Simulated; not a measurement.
Rock-salt NaI: properties by level of theory

Reference values: lattice constant a 6.409 Å (measured, low temperature, zero-point motion not removed; as tabulated in Doll and Stoll (1998), arXiv:cond-mat/9801031); bulk modulus 17.9 GPa (measured, 4 K, zero-point motion not removed; as tabulated in Doll and Stoll (1998), arXiv:cond-mat/9801031); cohesive energy 2.63 eV/atom (measured, zero-point energy (Debye) added; as tabulated in Doll and Stoll (1998), arXiv:cond-mat/9801031); band gap 5.9 eV (measured, temperature not stated, no zero-point or thermal correction; as tabulated in Abedi et al. (2022), arXiv:2211.14644).

```csv
level (code),lattice parameter a (Å),bulk modulus B0 (GPa),cohesive energy (eV/atom),band gap (eV)
PBEsol,6.403,17.0,2.62,3.51
r²SCAN,___,17.2,2.65,4.43
r²SCAN-D4,6.429,17.9,2.71,4.49
HSE06,___,15.8,___,___
r²SCANh,6.453,17.2,2.65,5.00
Hartree–Fock,___,___,2.01,10.82
```

Question: Some entries are withheld; supply them.

Answer: 
- r²SCAN, lattice parameter a (Å): 6.461
- HSE06, lattice parameter a (Å): 6.488
- HSE06, cohesive energy (eV/atom): 2.52
- HSE06, band gap (eV): 4.67
- Hartree–Fock, lattice parameter a (Å): 6.736
- Hartree–Fock, bulk modulus B0 (GPa): 12.7

Differences from the reference values (errors of the level alone only where the reference is corrected to a static lattice):

| level | lattice constant a (%) | bulk modulus (%) |
|---|---|---|
| PBEsol | -0.09 | -5.0 |
| r²SCAN | +0.81 | -3.9 |
| r²SCAN-D4 | +0.31 | 0.0 |
| HSE06 | +1.23 | -11.7 |
| r²SCANh | +0.69 | -3.9 |
| Hartree–Fock | +5.10 | -29 |

Nearest: lattice constant a, not ranked (one source); bulk modulus, not ranked (one source).

Computed values are for a static lattice. Spin–orbit coupling is included only where a level's name says +SOC; with heavier elements it mostly lowers gaps and can invert bands.  Band gaps are at the measured room-temperature cell, which is larger than the low-temperature one given above, with these exceptions: r²SCAN-D4 at the level's own relaxed cell; r²SCANh at the level's own relaxed cell. Cutoffs and k meshes differ between the levels. The program's density-functional and Hartree–Fock values are scalar-relativistic unless marked +SOC, with PAW data made under PBE.

Caveats: the Hartree–Fock cell is over a tenth larger in volume than the measured one, which is the level's own overestimate. The program's density-functional and Hartree–Fock values are scalar-relativistic unless marked +SOC, with PAW data made under PBE.

Differences are worked out from the printed values.

Free atoms are spin-polarised, in the lowest state found; at levels without +SOC their spin–orbit coupling is left out.
